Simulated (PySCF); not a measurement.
**CPO− (SMILES [O-]C#P): B3LYP/STO-3G**

Aim: the vertical singlet–triplet gap of CPO− at B3LYP/STO-3G, from 2 runs. 

The results are computed with PySCF 2.14.0.

7 further runs of the same task are left out: 7 set aside as unsound or not needed.

## 1. The structure to begin with

CPO− has 3 atoms, charge -1, and is taken as a singlet. As SMILES, `[O-]C#P`. The shape is that of a GFN2-xTB optimisation.

Bond lengths: O1–C2 1.191 Å, C2–P3 1.580 Å. Angles: O1–C2–P3 179.9°.

## 2. A single-point energy at B3LYP/STO-3G

calc.py

```python
# [O-]C#P
from pyscf import gto, dft

system = gto.M(
    atom='''
O      1.468771     1.753023     1.000213
C      0.144583     0.171209     0.098568
P     -1.613354    -1.924214    -1.098781
''',
    spin=0,
    verbose=4,
    basis='sto-3g',
    charge=-1,
    unit='bohr',
    max_memory=1860,
)

mf = dft.RKS(system)
mf.xc = 'b3lyp'
mf.grids.level = 5
mf.conv_tol = 1e-10
mf.kernel()
if not mf.converged:
    mf = mf.newton().run(mf.mo_coeff, mf.mo_occ)

etot = mf.e_tot
print('E = %.10f Eh' % etot)
```

Launch:

```
$ OMP_NUM_THREADS=1 python calc.py
```

The program printed:

```text
PySCF version 2.14.0

[INPUT] num. atoms = 3
[INPUT] num. electrons = 30
[INPUT] charge = -1
[INPUT] spin (= nelec alpha-beta = 2S) = 0
[INPUT] symmetry False subgroup None
[INPUT] Mole.unit = bohr
[INPUT] Symbol           X                Y                Z      unit          X                Y                Z       unit  Magmom
[INPUT]  1 O      0.777240141260   0.927659821819   0.529289925666 AA    1.468771000000   1.753023000000   1.000213000000 Bohr   0.0
[INPUT]  2 C      0.076510028686   0.090599901104   0.052159939326 AA    0.144583000000   0.171209000000   0.098568000000 Bohr   0.0
[INPUT]  3 P     -0.853750169947  -1.018250197733  -0.581449864992 AA   -1.613354000000  -1.924214000000  -1.098781000000 Bohr   0.0

nuclear repulsion = 74.3769828643983
number of shells = 11
number of NR pGTOs = 57
number of NR cGTOs = 19
basis = sto-3g
ecp = {}

******** <class 'pyscf.dft.rks.RKS'> ********
method = RKS
initial guess = minao
damping factor = 0
level_shift factor = 0
DIIS = <class 'pyscf.scf.diis.CDIIS'>
diis_start_cycle = 1
diis_space = 8
diis_damp = 0
SCF conv_tol = 1e-10
SCF conv_tol_grad = None
SCF max_cycles = 50
direct_scf = True
direct_scf_tol = 1e-13
XC library pyscf.dft.libxc version 7.0.0
    S. Lehtola, C. Steigemann, M. J.T. Oliveira, and M. A.L. Marques.,  SoftwareX 7, 1–5 (2018)
XC functionals = b3lyp
    P. J. Stephens, F. J. Devlin, C. F. Chabalowski, and M. J. Frisch.,  J. Phys. Chem. 98, 11623 (1994)
radial grids:
    Treutler-Ahlrichs [JCP 102, 346 (1995); DOI:10.1063/1.469408] (M4) radial grids

becke partition: Becke, JCP 88, 2547 (1988); DOI:10.1063/1.454033
pruning grids: <function nwchem_prune>
grids dens level: 5
symmetrized grids: False
atomic radii adjust function: <function treutler_atomic_radii_adjust>
small_rho_cutoff = 0
Set gradient conv threshold to 1e-05
Initial guess from minao.
tot grids = 129544
init E= -449.508431321072
  HOMO = -0.193795156960497  LUMO = 0.0409804478856783  gap/eV = 6.38857
cycle= 1 E= -449.05384025717  delta_E= 0.455  |g|= 0.442  |ddm|= 3.01
  HOMO = 0.263926124687267  LUMO = 0.509895847921959  gap/eV = 6.69318
cycle= 2 E= -448.630029983479  delta_E= 0.424  |g|= 1.39  |ddm|= 1.85
  HOMO = 0.247075283454977  LUMO = 0.491555792006859  gap/eV = 6.65265
cycle= 3 E= -449.086209631097  delta_E= -0.456  |g|= 0.299  |ddm|= 1.58
  HOMO = 0.24574483562957  LUMO = 0.505874366132745  gap/eV = 7.07849
cycle= 4 E= -449.114469881296  delta_E= -0.0283  |g|= 0.0781  |ddm|= 0.489
  HOMO = 0.243915370554921  LUMO = 0.504373264049531  gap/eV = 7.08742
cycle= 5 E= -449.116525498883  delta_E= -0.00206  |g|= 0.000467  |ddm|= 0.105
  HOMO = 0.243900964718341  LUMO = 0.504402045228509  gap/eV = 7.08860
cycle= 6 E= -449.116525577884  delta_E= -7.9e-08  |g|= 1.84e-05  |ddm|= 0.00075
  HOMO = 0.243898417015445  LUMO = 0.504400940796621  gap/eV = 7.08863
cycle= 7 E= -449.116525577965  delta_E= -8.14e-11  |g|= 1.2e-05  |ddm|= 4.18e-05
  HOMO = 0.243898524191076  LUMO = 0.50440101502721  gap/eV = 7.08863
cycle= 8 E= -449.116525578009  delta_E= -4.34e-11  |g|= 1.37e-06  |ddm|= 1.33e-05
  HOMO = 0.243898512601065  LUMO = 0.504400879487415  gap/eV = 7.08863
Extra cycle  E= -449.116525578003  delta_E= 5.8e-12  |g|= 4.38e-06  |ddm|= 7.88e-06
converged SCF energy = -449.116525578003
E = -449.1165255780 Eh
```

Run time: 3.3 s. Hardware: 1 thread of Intel Xeon Platinum 8375C at 2.90GHz (Ice Lake), shared host; peak memory 0.2 GiB.

## 3. The triplet, same level

input.py

```python
from pyscf import gto, dft

molecule = gto.M(
    atom=[
    ('O', (0.777240, 0.927660, 0.529290)),
    ('C', (0.076510, 0.090600, 0.052160)),
    ('P', (-0.853750, -1.018250, -0.581450)),
],
    spin=2,
    charge=-1,
    max_memory=1860,
    basis='sto-3g',
    verbose=3,
)

myscf = dft.UKS(molecule, xc='b3lyp')
myscf.grids.level = 5
myscf.conv_tol = 1e-10
myscf.kernel()
if not myscf.converged:
    myscf = myscf.newton().run(myscf.mo_coeff, myscf.mo_occ)

energy = myscf.e_tot
print('Final energy', energy)
```

Launch:

```
$ OMP_NUM_THREADS=1 python input.py
```

The program printed:

```text
WARN: HOMO 0.0409804604153228 >= LUMO -0.193795174563434

WARN: HOMO 0.474403379856212 >= LUMO 0.332374348766292

WARN: HOMO 0.41680985564357 >= LUMO 0.339773833246757

WARN: HOMO 0.409804834464596 >= LUMO 0.34450790149373

WARN: HOMO 0.412866535460949 >= LUMO 0.344228822799286

WARN: HOMO 0.412810711856879 >= LUMO 0.344610560808737

WARN: HOMO 0.412865279018735 >= LUMO 0.344564493968301

WARN: HOMO 0.41284940960364 >= LUMO 0.344578676353383

WARN: HOMO 0.41284257665227 >= LUMO 0.344575549767884

WARN: HOMO 0.412842770598474 >= LUMO 0.344575376236825

WARN: HOMO 0.412842717656485 >= LUMO 0.344575184850152

WARN: HOMO 0.412842767155816 >= LUMO 0.344575175467757

converged SCF energy = -448.953931725208  <S^2> = 2.001052  2S+1 = 3.0007012
Final energy -448.9539317252078
```

Run time: 4.8 s. Hardware: 1 thread of Intel Xeon Platinum 8375C at 2.90GHz (Ice Lake), shared host; peak memory 0.2 GiB.

## 4. Summary of results

Level: B3LYP/STO-3G.

| quantity | value |
| --- | --- |
| singlet: total energy | -449.11653 Eh |
| singlet: HOMO energy | 6.64 eV |
| singlet: LUMO energy | 13.73 eV |
| singlet: HOMO–LUMO gap (to an unbound level, set by the basis) | 7.09 eV |
| triplet: total energy | -448.95393 Eh |
| triplet: HOMO energy (highest over α and β) | 11.23 eV |
| triplet: ⟨S²⟩ | 2.001 |
| vertical energy of the triplet above the singlet | 4.424 eV |

**Reading.** At this shape the triplet lies 4.42 eV (427 kJ/mol) above the singlet. For an anion a state so high probably lies above electron detachment. In a minimal basis such a difference can be off by several eV, whatever the method. The HOMO (singlet) lies at positive energy, 6.64 eV; only total energies tell whether the electron is bound. Mulliken charges (triplet) run from -0.39 on C2 to -0.26 on P3; they depend strongly on the basis. The HOMO (triplet) lies at positive energy, 11.23 eV; only total energies tell whether the electron is bound.
